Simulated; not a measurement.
# AlBH₂ (singlet): trial inputs and their diagnosis at angle Al2–B1–H3 = 161.8°

4 inputs are run for AlBH₂ (singlet) as typed; the log has to tell whether the result can be used and what must change.

Program: an electronic-structure code, Gaussian basis. Level of theory: the settings change from run to run. These are calculated values, not measurements.

6 further runs of the same task are left out: 1 for a mislabelled method, 4 that didn't finish, 1 set aside as unsound or not needed.

## 1. What is computed

The geometry derives from a PBE0/def2-TZVP stationary point (not a proven minimum). One angle is set to the value named; bond lengths are kept.

4 atoms, charge 0, spin multiplicity 1.

Atoms are counted from 1 here; the program's logs count them from 0.

Bond lengths: B1–Al2 2.055 Å, B1–H3 1.197 Å, Al2–H4 1.595 Å. Angles: Al2–B1–H3 161.8°, B1–Al2–H4 128.5°.

## 2. Attempt 1

The input, in.yaml:

```yaml
crystal:
  periodic: [false, false, false]
  atoms:
    - {symbol: B, position_ang: [0.000000, 0.049501, 1.440482]}
    - {symbol: Al, position_ang: [0.000000, 0.010498, -0.614077]}
    - {symbol: H, position_ang: [0.000000, 0.444938, 2.570460]}
    - {symbol: H, position_ang: [0.000000, -1.256892, -1.582608]}
basis:
  gaussian: {orbitals: 6-31G, point_charges: [{charge: 1.00, position_ang: [3.801, 0.013, 0.570]}]}
correlation: {method: sc_nevpt2, electrons: all, active_space: {window: {electrons: 16, orbitals: 9}}}
output: {forces: true}
```

Launch:

```sh
$ dft run in.yaml --threads 1 --pin off --events-out ev --progress --plain --max-ram 2393MiB
```

The log of the run:

```text
Functional definition: HF
  name "HF"
  cite "Fock, Z. Phys. 61, 126 (1930) doi:10.1007/BF01340294"
  parent pbe
  exchange = exact_x
  correlation = 0
328 factors; integrals over basis functions are off by at most 2.5e-4 eV
mean field evaluation 1: about -7280.1008 eV, gradient 9.4e0 eV
mean field evaluation 2: about -7280.1022 eV, gradient 9.3e0 eV
mean field evaluation 4: about -7280.7705 eV, gradient 1.2e0 eV
mean field evaluation 8: about -7280.8284 eV, gradient 6.0e-1 eV
mean field evaluation 16: about -7280.8301 eV, gradient 1.8e-6 eV
mean field evaluation 32: about -7280.8296 eV, gradient 1.9e-1 eV
mean field -7280.83007531 eV, -267.5655701436 hartree, gradient 1.8e-6 eV, S^2 0.000000; 5 other end points of the search recorded, 0 dependent functions left out; unrestricted orbitals would lower it
reference -7280.83007531 eV, -267.5655701436 hartree; 10, 10 occupied and 16, 16 virtual orbitals, 328 factors
state -7281.74548617 eV, -267.5992108725 hartree
state -7281.74548617 eV, -267.5992108725 hartree; corrected -7282.93809727 eV, -267.6430385220 hartree
WARN: 5 active orbitals are nearly empty or full. The corrections depend on them more than the energy does, and are more stable in an active space without them
the calculation of the forces begins
Error: an active orbital is full or empty, and SC-NEVPT2 has no forces then: leave it out of the active space
```

Wall time 2.6 s (1 thread of Intel Xeon Platinum 8259CL at 2.50GHz, shared host).

**Diagnosis.** The run stopped with an error. It says: «an active orbital is full or empty, and SC-NEVPT2 has no forces then: leave it out of the active space». Cure: drop the forces, or choose an active space whose orbitals are all partly filled.

## 3. Attempt 2

The input, in.yaml:

```yaml
crystal:
  periodic: [false, false, false]
  atoms:
    - {symbol: B, position_ang: [0.000000, 0.049501, 1.440482]}
    - {symbol: Al, position_ang: [0.000000, 0.010498, -0.614077]}
    - {symbol: H, position_ang: [0.000000, 0.444938, 2.570460]}
    - {symbol: H, position_ang: [0.000000, -1.256892, -1.582608]}
basis:
  gaussian: {orbitals: 6-31G}
correlation: {method: fic_mrcisd_q, electrons: outside_noble_gas, active_space: {window: {electrons: 2, orbitals: 2}}}
accuracy: high
magnetization: {spin_polarized: true, initial_magnetization: 0}
```

Launched as before.

The log of the run:

```text
Error: invalid value for `correlation.active_space`: it starts from restricted Hartree–Fock orbitals; set hamiltonian.xc: hf without magnetization.spin_polarized
```

It took 0.03 s on 1 thread of Intel Xeon Platinum 8259CL at 2.50GHz, shared host.

**Diagnosis.** The run was refused. An active space is asked on unrestricted orbitals. Cure: drop spin_polarized: true.

## 4. Attempt 3

The input, in.yaml:

```yaml
crystal:
  periodic: [false, false, false]
  atoms:
    - {symbol: B, position_ang: [0.000000, 0.049501, 1.440482]}
    - {symbol: Al, position_ang: [0.000000, 0.010498, -0.614077]}
    - {symbol: H, position_ang: [0.000000, 0.444938, 2.570460]}
    - {symbol: H, position_ang: [0.000000, -1.256892, -1.582608]}
basis:
  gaussian: {orbitals: pcseg-2}
magnetization: {spin_polarized: false, initial_magnetization: 1}
correlation: {method: ccsd, electrons: outside_noble_gas}
```

Same command.

The log of the run:

```text
Error: a molecule whose nuclei and cores have a total charge of 20 cannot have a net charge of 0 together with 1 unpaired electrons
```

It took 0.03 s on 1 thread of Intel Xeon Platinum 8259CL at 2.50GHz, shared host.

What is wrong: The run was refused. The number of unpaired electrons doesn't fit the electron count. Cure: make charge and initial_magnetization agree.

## 5. Attempt 4

The input, in.yaml:

```yaml
crystal:
  periodic: [false, false, false]
  atoms:
    - {symbol: B, position_ang: [0.300000, 0.010498, -0.564077]}
    - {symbol: Al, position_ang: [0.000000, 0.010498, -0.614077]}
    - {symbol: H, position_ang: [0.000000, 0.444938, 2.570460]}
    - {symbol: H, position_ang: [0.000000, -1.256892, -1.582608]}
basis:
  gaussian: {orbitals: 6-31G}
magnetization: {spin_polarized: true, initial_magnetization: 0}
correlation: {method: ccsd, electrons: outside_noble_gas, diis_vectors: 12}
```

The command is unchanged.

The log of the run, shortened:

```text
Functional definition: HF
  name "HF"
  cite "Fock, Z. Phys. 61, 126 (1930) doi:10.1007/BF01340294"
  parent pbe
[...]
332 factors; integrals over basis functions are off by at most 2.4e-4 eV
[...]
a density is far from that of the atoms, so the factors are made again for it
371 factors; integrals over basis functions are off by at most 2.3e-4 eV
[...]
mean field -6431.25072801 eV, -236.3441049959 hartree, gradient 1.0e-6 eV, S^2 1.040965; 10 other end points of the search recorded, 0 dependent functions left out
determinant -6431.25072801 eV, -236.3441049959 hartree, with singles and doubles -6433.07809998 eV, -236.4112596775 hartree
determinant -6430.26512460 eV, -236.3078847388 hartree, with singles and doubles -6432.12933310 eV, -236.3763931375 hartree
determinant -6427.45434836 eV, -236.2045906172 hartree, with singles and doubles -6432.35741017 eV, -236.3847748153 hartree
6 core orbitals not correlated: weight in the atoms' cores, before any rotation towards them, 0.566 or more for the frozen orbitals, at most 0.126 for the correlated occupied ones
reference -6431.25072801 eV, -236.3441049959 hartree; 4, 4 occupied and 16, 16 virtual orbitals, 371 factors
second order -1.33807917 eV of doubles, -0.00000000 eV of singles
cycle   1  -1.82984603 eV  change   -3.9e-2 eV  update   1.6e-2
[...]
cycle  14  -1.83877799 eV  change   -1.8e-6 eV  update   7.5e-6
Total energy: -6433.08950600 eV, -236.4116788408 hartree
```

It took 2.9 s on 1 thread of Intel Xeon Platinum 8259CL at 2.50GHz, shared host.

What is wrong: The run converged, which proves nothing about the input. One atom lies on top of another. The shortest distance is 0.30 Å, against 1.20 Å in the geometry of step 1. Its energy belongs to another geometry. Fix: restore its position.

## 6. How the runs ended

```csv
attempt,level,ended,cause,time
1,"NEVPT2(16,9)/6-31G",stopped by an error,"an active orbital is full or empty, and SC-NEVPT2 has no forces then: leave it out of the active space",2.6 s
2,"MRCISD+Q(2,2)/6-31G",refused,an active space is asked on unrestricted orbitals,0.03 s
3,CCSD on ROHF/pcseg-2,refused,the number of unpaired electrons doesn't fit the electron count,0.03 s
4,CCSD on UHF/6-31G,converged,one atom lies on top of another,2.9 s
```

1 stopped by an error, 2 refused, 1 converged. The input that converges on a wrong geometry or spin is the dangerous one: no error points at it, so geometry and ⟨S²⟩ have to be checked.
